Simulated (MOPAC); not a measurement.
Input for MOPAC: PM3 on C2H4 (SMILES C=C).

```
PM3 1SCF PRECISE CHARGE=0 THREADS=1
C2H4

C      0.49074101 1    -0.01534055 1     0.01815899 1
C     -0.80890597 1     0.21795925 1     0.12473274 1
H      1.21802277 1     0.54424305 1     0.59331307 1
H      0.88058685 1    -0.77579937 1    -0.64766258 1
H     -1.53757281 1    -0.34111743 1    -0.44987396 1
H     -1.19579271 1     0.97847724 1     0.79194922 1
```

The log:

```
*******************************************************************************
 **                                                                           **
 **                              MOPAC v23.2.5                                **
 **                                                                           **
 *******************************************************************************
 ** MOPAC's Digital Object Identifier: https://doi.org/10.5281/zenodo.6511958 **
 **                                                                           **
 ** Please cite the open-source release paper for use of this MOPAC version:  **
 ** J. E. Moussa and J. J. P. Stewart (2026)                                  **
 ** MOPAC: An open-source semiempirical molecular orbital program             **
 ** J. Open Source Softw., 11(119), 8025, https://doi.org/10.21105/joss.08025 **
 *******************************************************************************

                              PM3 CALCULATION RESULTS

 *******************************************************************************
 *  PM3        - The PM3 Hamiltonian to be used
 *
 *
 *
 *                 CHARGE ON SYSTEM = 0
 *
 *
 *
 *  PRECISE    - TIGHTER CRITERIA TO BE USED
 *  1SCF       - DO 1 SCF AND THEN STOP
 *  THREADS=1  - MULTI-THREADING NOT USED
 *  T=         - A TIME OF 172800.0 SECONDS REQUESTED
 *  DUMP=N     - RESTART FILE WRITTEN EVERY 7200.0 SECONDS REQUESTED
 *******************************************************************************
PM3 1SCF PRECISE CHARGE=0 THREADS=1
 C2H4

   ATOM   CHEMICAL          X               Y               Z
  NUMBER   SYMBOL      (ANGSTROMS)     (ANGSTROMS)     (ANGSTROMS)

     1       C          0.49074101  *  -0.01534055  *   0.01815899  *
     2       C         -0.80890597  *   0.21795925  *   0.12473274  *
     3       H          1.21802277  *   0.54424305  *   0.59331307  *
     4       H          0.88058685  *  -0.77579937  *  -0.64766258  *
     5       H         -1.53757281  *  -0.34111743  *  -0.44987396  *
     6       H         -1.19579271  *   0.97847724  *   0.79194922  *



          CARTESIAN COORDINATES

    NO.       ATOM           X           Y           Z

     1         C          0.4907     -0.0153      0.0182
     2         C         -0.8089      0.2180      0.1247
     3         H          1.2180      0.5442      0.5933
     4         H          0.8806     -0.7758     -0.6477
     5         H         -1.5376     -0.3411     -0.4499
     6         H         -1.1958      0.9785      0.7919

  H: (PM3): J. J. P. STEWART, J. COMP. CHEM. 10, 209 (1989).
  C: (PM3): J. J. P. STEWART, J. COMP. CHEM. 10, 209 (1989).

           Empirical Formula: C2 H4  =     6 atoms



      MOLECULAR POINT GROUP   :   D2h


      RHF CALCULATION, NO. OF DOUBLY OCCUPIED LEVELS = 6


 -------------------------------------------------------------------------------
 PM3 1SCF PRECISE CHARGE=0 THREADS=1
 C2H4



     1SCF WAS SPECIFIED, SO BFGS WAS NOT USED
     SCF FIELD WAS ACHIEVED


                              PM3 CALCULATION
                                                       MOPAC v23.2.5 Linux




          FINAL HEAT OF FORMATION =         16.82111 KCAL/MOL =      70.37953 KJ/MOL


          COSMO AREA              =         71.34 SQUARE ANGSTROMS
          COSMO VOLUME            =         53.06 CUBIC ANGSTROMS

          IONIZATION POTENTIAL    =         10.626879 EV
          HOMO LUMO ENERGIES (EV) =        -10.627  1.208
          NO. OF FILLED LEVELS    =          6
          MOLECULAR WEIGHT        =         28.0536         POINT GROUP:  D2h

          MOLECULAR DIMENSIONS (Angstroms)

            Atom       Atom       Distance
            H     5    H     3     3.07659
            H     6    H     4     2.95127
            H     6    C     1     0.00052


          SCF CALCULATIONS        =          1





   ATOM   CHEMICAL          X               Y               Z
  NUMBER   SYMBOL      (ANGSTROMS)     (ANGSTROMS)     (ANGSTROMS)

     1       C          0.49074101  *  -0.01534055  *   0.01815899  *
     2       C         -0.80890597  *   0.21795925  *   0.12473274  *
     3       H          1.21802277  *   0.54424305  *   0.59331307  *
     4       H          0.88058685  *  -0.77579937  *  -0.64766258  *
     5       H         -1.53757281  *  -0.34111743  *  -0.44987396  *
     6       H         -1.19579271  *   0.97847724  *   0.79194922  *

                             CARTESIAN COORDINATES

   1    C        0.490741010    -0.015340550     0.018158990
   2    C       -0.808905970     0.217959250     0.124732740
   3    H        1.218022770     0.544243050     0.593313070
   4    H        0.880586850    -0.775799370    -0.647662580
   5    H       -1.537572810    -0.341117430    -0.449873960
   6    H       -1.195792710     0.978477240     0.791949220


           Empirical Formula: C2 H4  =     6 atoms



      MOLECULAR POINT GROUP   :   D2h


                  EIGENVALUES
 -33.01412 -20.89861 -16.28506 -15.10498 -12.03367 -10.62688   1.20822   3.65181
   3.96551   4.17446   5.53324   5.68685


              NET ATOMIC CHARGES AND DIPOLE CONTRIBUTIONS

  ATOM NO.   TYPE          CHARGE      No. of ELECS.   s-Pop       p-Pop
    1          C          -0.155612        4.1556     1.18278     2.97283
    2          C          -0.155500        4.1555     1.18281     2.97269
    3          H           0.077702        0.9223     0.92230
    4          H           0.077775        0.9222     0.92222
    5          H           0.077973        0.9220     0.92203
    6          H           0.077662        0.9223     0.92234
 DIPOLE           X         Y         Z       TOTAL
 POINT-CHG.    -0.001    -0.001    -0.000     0.001
 HYBRID         0.001     0.000     0.001     0.001
 SUM           -0.000    -0.001     0.000     0.001


          ATOMIC ORBITAL ELECTRON POPULATIONS

     Atom    s        px        py        pz
    1  C   1.18278   0.96808   1.00213   1.00262
    2  C   1.18281   0.96807   1.00211   1.00251
    3  H   0.92230
    4  H   0.92222
    5  H   0.92203
    6  H   0.92234

 **********************
 *                    *
 * JOB ENDED NORMALLY *
 *                    *
 **********************




 == MOPAC DONE ==
```

The run finished.

Cost: very roughly 0.020 core-seconds.
